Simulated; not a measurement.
Results of LC-ωPBE (plane waves, PAW) for zinc-blende HgTe.

Settings: plane-wave cutoff 460 eV, 8×8×8 k mesh, Fermi–Dirac smearing 0.01 eV, scalar-relativistic PAW data made under PBE.

Computed at the level's own relaxed cell.

Question: Predict the band gap, lattice constant a, bulk modulus B0, volume per atom and pressure derivative B′ of the bulk modulus.

Answer: 
band gap: 4.11 eV (on the SCF k mesh)
lattice constant a: 6.425 Å
bulk modulus B0: 54.7 GPa
volume per atom: 33.15 Å³/atom
pressure derivative B′ of the bulk modulus: 4.8

Measured, for comparison: lattice constant a 6.46 Å, equilibrium volume per atom 33.70 Å³/atom (room temperature, no zero-point or thermal correction; as tabulated in Cava et al. (2013), arXiv:1302.1059); bulk modulus 42.3 GPa (temperature not stated, no zero-point or thermal correction; as tabulated in Toher et al. (2017), arXiv:1611.05714). Computed (rounded) less measured: lattice constant a -0.5 %, bulk modulus +29 %, equilibrium volume per atom -1.6 %. A static lattice is as a rule a little smaller and stiffer than an uncorrected measurement, which accounts for part of the difference in all three quantities.

Real zinc-blende HgTe is a semimetal with an inverted band order and no gap, so the wide gap here is a failure of LC-ωPBE for this crystal. Spin–orbit coupling is not included; with these elements it can move the gap by several tenths of an eV or more, which is far too little to explain the miss.

Static lattice: no zero-point or thermal effects.

Computing time: around 18 core-minutes (rough).

The program is a quantum-chemistry and plane-wave code.
